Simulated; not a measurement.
A comparison from first-principles data. At an interface, nitrogen moves towards the element that binds it most strongly. Formation energy per nitrogen atom ranks the binary nitrides, and the reference for it cancels in every difference.

The reference row is β-Si3N4. Reaction per N atom: the row's nitride plus the reference's other element gives the reference nitride plus the row's element.

Computed with a plane-wave PAW program, with an older set of its potentials. ΔH_f: r²SCAN, 0 K, against the elements in the same set-up, no fitted corrections; the partner's electronegativity: pymatgen's element table.

Spin–orbit coupling is left out unless named. ΔH_f counts from the lowest computed solid of each element, oxygen or nitrogen as a molecular crystal: Al (Fm-3m), Ga (Cmce), Hf (P6_3/mmc), N (Pa-3), Si (Fd-3m), Ti (P6/mmm), Y (P6_3/mmc).

```csv
crystal,ΔH_f (eV/atom),atoms per N,electronegativity of the partner (Pauling),measured ΔH_f (eV/atom)
GaN (wurtzite),−0.644,2.000,1.81,–
TiN (rock salt),−1.930,2.000,1.54,–
"β-Si3N4, reference",−1.271,1.750,1.90,–
HfN (rock salt),−1.868,2.000,1.30,−1.94
AlN (wurtzite),−1.622,2.000,1.61,–
YN (rock salt),−1.970,2.000,1.22,−1.55
```

Definitions used: energy per N = ΔH_f × atoms per N; reaction energy = reference − row (positive: the row is not reduced).

### Question
From the table, find energy per N and reaction energy for YN.

### Answer

energy per N: −1.970 × 2.000 = −3.940 eV; reaction energy: (−2.224) − (−3.940) = 1.72 eV.

### Question
Which order results for reaction energy (most stable first)?

### Answer
The same steps for every row:

| crystal | energy per N (eV) | reaction energy (eV) |
|---|---|---|
| GaN (wurtzite) | −1.288 | −0.94 |
| TiN (rock salt) | −3.860 | 1.64 |
| β-Si3N4, reference | −2.224 | 0.00 |
| HfN (rock salt) | −3.736 | 1.51 |
| AlN (wurtzite) | −3.244 | 1.02 |
| YN (rock salt) | −3.940 | 1.72 |

In order of reaction energy, most stable first: YN (1.72 ± 0.084) ≈ TiN (1.64 ± 0.084), HfN (1.51 ± 0.084), AlN (1.02 ± 0.084), β-Si3N4 (0 by definition), GaN (−0.94 ± 0.084). The ± follows from allowances picked for this note (ΔH_f 0.04 eV/atom, 0.025 eV on the figure itself), carried to first order and added in quadrature, each row's own inputs moving alone; ≈ joins neighbours closer than their two ± added in quadrature. On this figure 4 of 5 candidates do clearly better than the reference.

### Question
How does energy per N vary with the partner's electronegativity across these crystals?

### Answer
Energy per N rises with the partner's electronegativity in these rows (rank correlation 0.89 over 6 rows). The usual reason: electropositive partners give up charge most readily and bind nitrogen hardest.

Not reduced by the reference's element: TiN, HfN, AlN, YN (the elements of such rows can in turn scavenge nitrogen from β-Si3N4). Reduced: GaN.

ΔH_f, computed minus measured: HfN +0.07 eV/atom, YN −0.42 eV/atom. The miss passes 2.5 times the allowance (10 % at least for gaps, and where none is set) for YN; the cause may lie in the method, in the phase or state computed, or in the measured entry.

Lower nitrides of the row's element, ternary and intermetallic products and entropy are ignored and can undo a positive result. Uncorrected formation energies carry the functional's error for the molecule, which cancels in the reaction energy. Phases over 50 meV/atom above the lowest one at hand were not drawn (by r²SCAN where it compared them, else by the largest value; a layered or molecular lowest phase counts only with a dispersion term); other phases could lie lower still. Rows are perfect crystals in the structures named, stable or not; films, defects and interfaces will differ. The rows are a sample and no shortlist: familiar crystals first, some related and some not, whatever their agreement with measurement; tables with many equal figures were not kept. Limits of the draw: ΔH_f under −0.1 eV/atom; for ΔH_f, runs without a dispersion term, no Mn, and elements whose lowest cell is their usual one, except titanium (counted from its ω phase, P6/mmm, where hcp is the usual form). As a rule kept out of such tables: 4f compounds, open-shell compounds run without a Hubbard term, cells found unstable in the tests at hand, cells close to a higher symmetry, and runs set to a pressure or over 12 % in volume from the crystal's fullest run. A dash marks a value that is not given here.

A measured value of the kinds listed is shown where the reference table holds a checked lead value of that kind for the structure, not marked there as doubtful, approximate or recalled, whatever its agreement with ours; values from the Materials Project, the COD, web pages and sources after 2024 are not used, and direct gaps only where our runs find the gap direct. Measured values: HfN ΔH_f (room temperature; 298 K), YN ΔH_f (room temperature; 298 K), as given in Friedrich et al. 2024, arXiv:2310.18187. Differences from them hold thermal and zero-point effects unless the basis says static lattice.
